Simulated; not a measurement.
# BN (triplet): correlated methods under varied settings

What do other methods and options give for BN (triplet) at this geometry, and how long do they take?

The runs use an electronic-structure code, Gaussian basis; the settings change from run to run.

18 further runs of the same task are left out: 9 that didn't finish, 9 set aside as unsound or not needed.

## (1) The system

The geometry is a PBE0/def2-TZVPD stationary point (not a proven minimum) of the parent state, kept for this charge and spin.

2 atoms, charge 0, spin multiplicity 3.

Atoms are counted from 1 here; the program's logs count them from 0.

Bond lengths: B1–N2 1.412 Å.

As a file:

```xyz
2
BN
B     0.00000    0.00000    0.00000
N     0.00000    0.00000    1.41230
```

## (2) MP2 on ROHF/STO-3G

Contents of in.yaml:

```yaml
crystal:
  periodic: [false, false, false]
  atoms:
    - {symbol: B, position_ang: [0.000000, 0.000000, 0.000000]}
    - {symbol: N, position_ang: [0.000000, 0.000000, 1.412300]}
basis:
  gaussian: {orbitals: STO-3G}
magnetization: {spin_polarized: false, initial_magnetization: 2}
correlation: {method: mp2, electrons: valence}
output: {forces: true}
```

Launch:

```
dft run in.yaml --threads 1 --pin off --events-out ev --progress --plain --max-ram 2393MiB
```

The program printed:

```text
Functional definition: HF
  name "HF"
  cite "Fock, Z. Phys. 61, 126 (1930) doi:10.1007/BF01340294"
  parent pbe
  exchange = exact_x
  correlation = 0
129 factors; integrals over basis functions are off by at most 3.5e-5 eV
mean field evaluation 1: about -2118.7801 eV, gradient 1.5e1 eV
mean field evaluation 2: about -2118.7950 eV, gradient 1.5e1 eV
mean field evaluation 4: about -2120.0465 eV, gradient 2.6e0 eV
mean field evaluation 8: about -2120.3850 eV, gradient 8.0e-1 eV
mean field evaluation 16: about -2117.1001 eV, gradient 2.3e1 eV
mean field evaluation 32: about -2118.5234 eV, gradient 5.7e0 eV
mean field evaluation 64: about -2120.3759 eV, gradient 6.3e-1 eV
mean field -2120.38957811 eV, -77.9228797440 hartree, gradient 2.2e-6 eV, S^2 2.000000; 6 other end points of the search recorded, 0 dependent functions left out
mean field evaluation 96: about -2120.1651 eV, gradient 1.6e-1 eV
mean field evaluation 128: about -2120.6798 eV, gradient 1.8e-2 eV
mean field evaluation 160: about -2120.6793 eV, gradient 2.9e-1 eV
2 core orbitals not correlated: weight in the atoms' cores, before any rotation towards them, 1.000 or more for the frozen orbitals, at most 0.000 for the correlated occupied ones
reference -2120.38957811 eV, -77.9228797440 hartree; 5, 3 occupied and 3, 5 virtual orbitals, 129 factors
second order -2.73894963 eV of doubles, -0.02510099 eV of singles
the calculation of the forces begins
Total energy: -2123.15362874 eV, -78.0244567310 hartree
Atom 0 at     0.000000     0.000000     0.000000 Å, force    -0.000000     0.000000     3.256859 eV/Å
Atom 1 at     0.000000     0.000000     1.412300 Å, force     0.000000    -0.000000    -3.256859 eV/Å
Dipole moment:    -0.000000     0.000000    -0.269797 e Å
```

Run time: 0.7 s. Hardware: 1 thread of AMD EPYC, shared host.

## (3) MRCISD+Q(4,7)/6-31G

Contents of in.yaml:

```yaml
crystal:
  periodic: [false, false, false]
  atoms:
    - {symbol: B, position_ang: [0.000000, 0.000000, 0.000000]}
    - {symbol: N, position_ang: [0.000000, 0.000000, 1.412300]}
basis:
  gaussian: {orbitals: 6-31G}
magnetization: {spin_polarized: false, initial_magnetization: 2}
correlation: {method: fic_mrcisd_q, electrons: valence, active_space: {window: {electrons: 4, orbitals: 7}}}
scf: {lower_state_search: off}
```

The command is unchanged.

The program printed, cut to the lines that bear on the results:

```text
Functional definition: HF
  name "HF"
  cite "Fock, Z. Phys. 61, 126 (1930) doi:10.1007/BF01340294"
  parent pbe
[...]
258 factors; integrals over basis functions are off by at most 1.2e-4 eV
[...]
mean field -2148.10476620 eV, -78.9413941200 hartree, gradient 6.9e-6 eV, S^2 2.000000; 0 other end points of the search recorded, 0 dependent functions left out
reference -2148.10476620 eV, -78.9413941200 hartree; 7, 5 occupied and 11, 13 virtual orbitals, 258 factors
state -2149.80689575 eV, -79.0039462272 hartree
contracted CI cycle   1: correlation 0.00000000 eV, 0.0000000000 hartree, residual 1.23e1 eV
contracted CI cycle   2: correlation -2.28390354 eV, -0.0839319069 hartree, residual 2.76e0 eV
contracted CI cycle   3: correlation -2.45798616 eV, -0.0903293255 hartree, residual 1.11e0 eV
contracted CI cycle   4: correlation -2.49342364 eV, -0.0916316285 hartree, residual 6.01e-1 eV
contracted CI cycle   5: correlation -2.50465166 eV, -0.0920442509 hartree, residual 3.22e-1 eV
contracted CI cycle   6: correlation -2.50708705 eV, -0.0921337496 hartree, residual 1.40e-1 eV
contracted CI cycle   7: correlation -2.50747198 eV, -0.0921478957 hartree, residual 4.93e-2 eV
contracted CI cycle   8: correlation -2.50751815 eV, -0.0921495922 hartree, residual 1.92e-2 eV
contracted CI cycle   9: correlation -2.50752470 eV, -0.0921498332 hartree, residual 6.68e-3 eV
contracted CI cycle  10: correlation -2.50752554 eV, -0.0921498639 hartree, residual 2.10e-3 eV
contracted CI cycle  11: correlation -2.50752563 eV, -0.0921498673 hartree, residual 8.47e-4 eV
state -2149.80689575 eV, -79.0039462272 hartree; corrected -2152.49518167 eV, -79.1027389129 hartree
Total energy: -2152.49518167 eV, -79.1027389129 hartree
Checks for a lower state left out: stability, starts, cluster_reference, orbital_swaps, neighbouring_geometries, increment
```

It took 2.5 s on 1 thread of AMD EPYC, shared host.

From the report: 112 determinants; active occupations 1.88, 1.00, 0.97, 0.11, 0.03, 0.00, 0.00.

## (4) HF/def2-mTZVP

Contents of in.yaml:

```yaml
crystal:
  periodic: [false, false, false]
  atoms:
    - {symbol: B, position_ang: [0.000000, 0.000000, 0.000000]}
    - {symbol: N, position_ang: [0.000000, 0.000000, 1.412300]}
basis:
  gaussian: {orbitals: def2-mTZVP}
magnetization: {spin_polarized: true, initial_magnetization: 2}
hamiltonian: {xc: hf}
scf: {lower_state_search: full}
output: {orbitals: {seedname: orbitals}}
```

The command is unchanged.

The program printed, cut to the lines that bear on the results:

```text
Functional definition: HF
  name "HF"
  cite "Fock, Z. Phys. 61, 126 (1930) doi:10.1007/BF01340294"
  parent pbe
[...]
427 factors; their error is unknown
[...]
mean field -2149.77668868 eV, -79.0028361382 hartree, gradient 1.1e-5 eV, S^2 2.327585; 11 other end points of the search recorded, 0 dependent functions left out
reference -2149.77668868 eV, -79.0028361382 hartree; 7, 5 occupied and 31, 33 virtual orbitals, 427 factors
Total energy: -2149.77668868 eV, -79.0028361382 hartree
```

Run time: 2.5 s. Hardware: 1 thread of AMD EPYC, shared host.

From the report: ⟨S²⟩ of the determinant 2.328 (pure triplet: 2.00).

## (5) CASSCF(2,8)/def2-SVP

Contents of in.yaml:

```yaml
crystal:
  periodic: [false, false, false]
  atoms:
    - {symbol: B, position_ang: [0.000000, 0.000000, 0.000000]}
    - {symbol: N, position_ang: [0.000000, 0.000000, 1.412300]}
basis:
  gaussian: {orbitals: def2-SVP, point_charges: [{charge: -0.50, position_ang: [2.954, -0.735, -0.488]}]}
magnetization: {spin_polarized: false, initial_magnetization: 2}
hamiltonian: {pseudopotentials: {relativity: scalar}}
correlation: {active_space: {window: {electrons: 2, orbitals: 8}}}
```

Same command.

The program printed:

```text
Functional definition: HF
  name "HF"
  cite "Fock, Z. Phys. 61, 126 (1930) doi:10.1007/BF01340294"
  parent pbe
  exchange = exact_x
  correlation = 0
286 factors; integrals over basis functions are off by at most 1.0e-3 eV
mean field evaluation 1: about -2146.5816 eV, gradient 1.8e1 eV
mean field evaluation 2: about -2146.5830 eV, gradient 1.8e1 eV
mean field evaluation 4: about -2147.9168 eV, gradient 4.3e0 eV
mean field evaluation 8: about -2148.2631 eV, gradient 1.2e-1 eV
mean field evaluation 16: about -2148.2006 eV, gradient 1.4e0 eV
mean field evaluation 32: about -2146.2136 eV, gradient 7.2e0 eV
mean field evaluation 64: about -2147.9450 eV, gradient 6.1e-1 eV
mean field -2148.26341648 eV, -78.9472244105 hartree, gradient 1.8e-6 eV, S^2 2.000000; 8 other end points of the search recorded, 0 dependent functions left out
reference -2148.26341648 eV, -78.9472244105 hartree; 7, 5 occupied and 21, 23 virtual orbitals, 286 factors
state -2148.36692709 eV, -78.9510283553 hartree
Total energy: -2148.36692709 eV, -78.9510283553 hartree
Relativity: scalar
```

It took 4.9 s on 1 thread of AMD EPYC, shared host.

From the report: 64 determinants; active occupations 1.00, 1.00, 0.00, 0.00, 0.00, 0.00, 0.00, 0.00.

## (6) BCCD/def2-SVP

Contents of in.yaml:

```yaml
crystal:
  periodic: [false, false, false]
  atoms:
    - {symbol: B, position_ang: [0.000000, 0.000000, 0.000000]}
    - {symbol: N, position_ang: [0.000000, 0.000000, 1.412300]}
basis:
  gaussian: {orbitals: def2-SVP}
magnetization: {spin_polarized: true, initial_magnetization: 2}
hamiltonian: {xc: {name: r2SCAN}}
correlation: {method: bccd, electrons: valence}
output: {forces: true}
```

The command is unchanged.

The program printed, cut to the lines that bear on the results:

```text
Functional definition: r2SCAN
  name "r2SCAN"
  cite "Furness, Kaplan, Ning, Perdew & Sun, J. Phys. Chem. Lett. 11, 8208 (2020) doi:10.1021/acs.jpclett.0c02405"
  cite "Furness, Kaplan, Ning, Perdew & Sun, J. Phys. Chem. Lett. 11, 9248 (2020) doi:10.1021/acs.jpclett.0c03077"
  parent r2scan
[...]
286 factors; integrals over basis functions are off by at most 1.0e-3 eV
[...]
mean field -2157.78718633 eV, -79.2972164968 hartree, gradient 2.8e-6 eV, S^2 2.005692; 7 other end points of the search recorded, 0 dependent functions left out
2 core orbitals not correlated: weight in the atoms' cores, before any rotation towards them, 1.000 or more for the frozen orbitals, at most 0.000 for the correlated occupied ones
reference -2146.86566840 eV, -78.8958581157 hartree; 5, 3 occupied and 21, 23 virtual orbitals, 286 factors
second order -5.65769940 eV of doubles, -0.21908698 eV of singles
cycle   1  -5.51154277 eV  change    3.5e-1 eV  update   1.2e-1
[...]
cycle  19  -5.89597248 eV  change    4.6e-7 eV  update   5.5e-7
[...]
Total energy: -2152.76164087 eV, -79.1125311079 hartree
Atom 0 at     0.000000     0.000000     0.000000 Å, force    -0.000000    -0.000000     4.001299 eV/Å
Atom 1 at     0.000000     0.000000     1.412300 Å, force     0.000000    -0.000000    -4.001299 eV/Å
Dipole moment:     0.000000     0.000000    -0.398167 e Å
```

Wall time 9 s (1 thread of AMD EPYC, shared host).

From the report: ⟨S²⟩ of the determinant 2.006 (pure triplet: 2.00); correlation -5.8960 eV; largest double amplitude 0.11.

## (7) CCSDT(Q) on UHF/6-31G

Contents of in.yaml:

```yaml
crystal:
  periodic: [false, false, false]
  atoms:
    - {symbol: B, position_ang: [0.000000, 0.000000, 0.000000]}
    - {symbol: N, position_ang: [0.000000, 0.000000, 1.412300]}
basis:
  gaussian: {orbitals: 6-31G}
magnetization: {spin_polarized: true, initial_magnetization: 2}
correlation: {method: ccsdt_q, electrons: outside_noble_gas}
```

Same command.

The program printed, cut to the lines that bear on the results:

```text
Functional definition: HF
  name "HF"
  cite "Fock, Z. Phys. 61, 126 (1930) doi:10.1007/BF01340294"
  parent pbe
[...]
404 factors; integrals over basis functions are off by at most 1.1e-7 eV
[...]
mean field -2148.22312086 eV, -78.9457435737 hartree, gradient 1.1e-6 eV, S^2 2.349259; 16 other end points of the search recorded, 0 dependent functions left out
determinant -2148.22312086 eV, -78.9457435737 hartree, with singles and doubles -2151.75132451 eV, -79.0754026663 hartree
determinant -2148.22146791 eV, -78.9456828290 hartree, with singles and doubles -2152.26015010 eV, -79.0941016620 hartree
determinant -2148.09230361 eV, -78.9409361284 hartree, with singles and doubles -2152.23854902 eV, -79.0933078369 hartree
determinant -2147.87340774 eV, -78.9328918536 hartree, with singles and doubles -2151.00058005 eV, -79.0478133163 hartree
[...]
determinant -2145.11478054 eV, -78.8315141738 hartree, with singles and doubles -2147.43669679 eV, -78.9168430221 hartree
determinant -2148.22312086 eV, -78.9457435737 hartree, with singles and doubles -2152.23561857 eV, -79.0932001448 hartree
determinant -2148.22146791 eV, -78.9456828290 hartree, with singles and doubles -2152.28117710 eV, -79.0948743900 hartree
determinant -2148.09230361 eV, -78.9409361284 hartree, with singles and doubles -2152.27355702 eV, -79.0945943571 hartree
[...]
2 core orbitals not correlated: weight in the atoms' cores, before any rotation towards them, 1.000 or more for the frozen orbitals, at most 0.000 for the correlated occupied ones
reference -2148.22146791 eV, -78.9456828290 hartree; 5, 3 occupied and 11, 13 virtual orbitals, 404 factors
second order -3.35104711 eV of doubles, -0.00000000 eV of singles
cycle   1  -3.47001454 eV  change   -1.2e-1 eV  update   1.1e-1
[...]
cycle  22  -4.30229814 eV  change   -7.8e-7 eV  update   7.6e-7
perturbative correction -0.02730450 eV, -0.0010034220 hartree
Total energy: -2152.55107056 eV, -79.1047927915 hartree
```

Run time: 12 s. Hardware: 1 thread of AMD EPYC, shared host.

From the report: ⟨S²⟩ of the determinant 2.189 (pure triplet: 2.00); correlation -4.3296 eV; T1 0.078; largest double amplitude 0.15.

## (8) CISDT/STO-3G

Contents of in.yaml:

```yaml
crystal:
  periodic: [false, false, false]
  atoms:
    - {symbol: B, position_ang: [0.000000, 0.000000, 0.000000]}
    - {symbol: N, position_ang: [0.000000, 0.000000, 1.412300]}
basis:
  gaussian: {orbitals: STO-3G}
magnetization: {spin_polarized: false, initial_magnetization: 2}
correlation: {active_space: {ras: {orbitals: [3, 2, 3], electrons: 8, max_holes: 3, max_particles: 3}, fixed_orbitals: true}}
scf: {lower_state_search: light}
output: {forces: true}
```

Launched as before.

The program printed, cut to the lines that bear on the results:

```text
Functional definition: HF
  name "HF"
  cite "Fock, Z. Phys. 61, 126 (1930) doi:10.1007/BF01340294"
  parent pbe
[...]
129 factors; integrals over basis functions are off by at most 3.5e-5 eV
[...]
mean field -2120.38957811 eV, -77.9228797440 hartree, gradient 2.2e-6 eV, S^2 2.000000; 6 other end points of the search recorded, 0 dependent functions left out
reference -2120.38957811 eV, -77.9228797440 hartree; 7, 5 occupied and 3, 5 virtual orbitals, 129 factors
state -2123.79266195 eV, -78.0479407684 hartree
[...]
Total energy: -2123.79266195 eV, -78.0479407684 hartree
Atom 0 at     0.000000     0.000000     0.000000 Å, force    -0.000000     0.000000     2.767506 eV/Å
Atom 1 at     0.000000     0.000000     1.412300 Å, force     0.000000    -0.000000    -2.767506 eV/Å
Dipole moment:     0.000000    -0.000000    -0.285925 e Å
```

Run time: 1.2 s. Hardware: 1 thread of AMD EPYC, shared host.

From the report: 688 determinants.

## (9) MRCISD+Q(relaxed)(6,7)/6-31G

Contents of in.yaml:

```yaml
crystal:
  periodic: [false, false, false]
  atoms:
    - {symbol: B, position_ang: [0.000000, 0.000000, 0.000000]}
    - {symbol: N, position_ang: [0.000000, 0.000000, 1.412300]}
basis:
  gaussian: {orbitals: 6-31G}
magnetization: {spin_polarized: false, initial_magnetization: 2}
correlation: {method: fic_mrcisd_q_relaxed, electrons: valence, active_space: {window: {electrons: 6, orbitals: 7}}}
accuracy: high
```

Launched as before.

The program printed, cut to the lines that bear on the results:

```text
Functional definition: HF
  name "HF"
  cite "Fock, Z. Phys. 61, 126 (1930) doi:10.1007/BF01340294"
  parent pbe
[...]
418 factors; integrals over basis functions are off by at most 3.6e-9 eV
[...]
mean field -2148.10483934 eV, -78.9413968081 hartree, gradient 5.8e-8 eV, S^2 2.000000; 8 other end points of the search recorded, 0 dependent functions left out
reference -2148.10483934 eV, -78.9413968081 hartree; 7, 5 occupied and 11, 13 virtual orbitals, 418 factors
state -2150.90662466 eV, -79.0443605194 hartree
contracted CI cycle   1: correlation 0.00000000 eV, 0.0000000000 hartree, residual 9.80e0 eV
contracted CI cycle   2: correlation -1.43780778 eV, -0.0528384614 hartree, residual 2.34e0 eV
contracted CI cycle   3: correlation -1.53983397 eV, -0.0565878547 hartree, residual 9.89e-1 eV
contracted CI cycle   4: correlation -1.55828183 eV, -0.0572658011 hartree, residual 6.10e-1 eV
[...]
contracted CI cycle  12: correlation -1.57184127 eV, -0.0577641011 hartree, residual 6.01e-3 eV
contracted CI cycle  13: correlation -1.57184192 eV, -0.0577641252 hartree, residual 3.05e-3 eV
contracted CI cycle  14: correlation -1.57184212 eV, -0.0577641324 hartree, residual 1.54e-3 eV
contracted CI cycle  15: correlation -1.57184216 eV, -0.0577641341 hartree, residual 8.32e-4 eV
contracted CI cycle  16: correlation -1.57184217 eV, -0.0577641345 hartree, residual 4.17e-4 eV
contracted CI cycle  17: correlation -1.57184218 eV, -0.0577641346 hartree, residual 1.93e-4 eV
contracted CI cycle  18: correlation -1.57184218 eV, -0.0577641346 hartree, residual 8.85e-5 eV
contracted CI cycle  19: correlation -1.57184218 eV, -0.0577641346 hartree, residual 3.64e-5 eV
contracted CI cycle  20: correlation -1.57184218 eV, -0.0577641346 hartree, residual 1.41e-5 eV
state -2150.90662466 eV, -79.0443605194 hartree; corrected -2152.53184197 eV, -79.1040861541 hartree
Total energy: -2152.53184197 eV, -79.1040861541 hartree
```

It took 8 s on 1 thread of AMD EPYC, shared host.

From the report: 304 determinants; active occupations 1.96, 1.91, 1.01, 0.98, 0.09, 0.04, 0.03.

## (10) NEVPT4(SD)(8,5)/cc-pVDZ

Contents of in.yaml:

```yaml
crystal:
  periodic: [false, false, false]
  atoms:
    - {symbol: B, position_ang: [0.000000, 0.000000, 0.000000]}
    - {symbol: N, position_ang: [0.000000, 0.000000, 1.412300]}
basis:
  gaussian: {orbitals: cc-pVDZ}
magnetization: {spin_polarized: false, initial_magnetization: 2}
correlation: {method: fic_nevpt4_sd, electrons: all, active_space: {window: {electrons: 8, orbitals: 5}}}
accuracy: high
```

Launched as before.

The program printed, cut to the lines that bear on the results:

```text
Functional definition: HF
  name "HF"
  cite "Fock, Z. Phys. 61, 126 (1930) doi:10.1007/BF01340294"
  parent pbe
[...]
536 factors; integrals over basis functions are off by at most 2.9e-9 eV
[...]
mean field -2149.11919351 eV, -78.9786736361 hartree, gradient 8.4e-9 eV, S^2 2.000000; 6 other end points of the search recorded, 0 dependent functions left out
reference -2149.11919351 eV, -78.9786736361 hartree; 7, 5 occupied and 21, 23 virtual orbitals, 536 factors
state -2149.11919351 eV, -78.9786736361 hartree
state -2149.11919351 eV, -78.9786736361 hartree; corrected -2154.88029197 eV, -79.1903900996 hartree
state -2148.96479825 eV, -78.9729997149 hartree
state -2148.96479825 eV, -78.9729997149 hartree; corrected -2153.90405605 eV, -79.1545140912 hartree
state -2149.11919351 eV, -78.9786736361 hartree; corrected -2154.88029197 eV, -79.1903900996 hartree
Total energy: -2154.88029197 eV, -79.1903900996 hartree
```

Wall time 4.7 s (1 thread of AMD EPYC, shared host).

From the report: 6 determinants; active occupations 2.00, 2.00, 2.00, 1.00, 1.00.

## (11) The runs in one table

```csv
level,correlated,functions,energy (eV),time
MP2 on ROHF/STO-3G,valence,10,-2123.1536,0.7 s
"MRCISD+Q(4,7)/6-31G",valence,18,-2152.4952,2.5 s
HF/def2-mTZVP,,38,-2149.7767,2.5 s
"CASSCF(2,8)/def2-SVP (beside a point charge, relativity set)",,28,-2148.3669,4.9 s
BCCD/def2-SVP (on r2SCAN orbitals),valence,28,-2152.7616,9 s
CCSDT(Q) on UHF/6-31G,outside noble gas,18,-2152.5511,12 s
CISDT/STO-3G,valence,10,-2123.7927,1.2 s
"MRCISD+Q(relaxed)(6,7)/6-31G",valence,18,-2152.5318,8 s
"NEVPT4(SD)(8,5)/cc-pVDZ",all,28,-2154.8803,4.7 s
```

## (12) Results

| quantity | value |
| --- | --- |
| runs | 9 |
| quickest | MP2 on ROHF/STO-3G, 0.7 s |
| slowest | CCSDT(Q) on UHF/6-31G, 12 s |

What this shows: Total energies in different bases, with other cores or another treatment of relativity can't be set against each other. CCSDT(Q) on UHF/6-31G took 16 times as long as MP2 on ROHF/STO-3G; the jobs differ in more than the method.
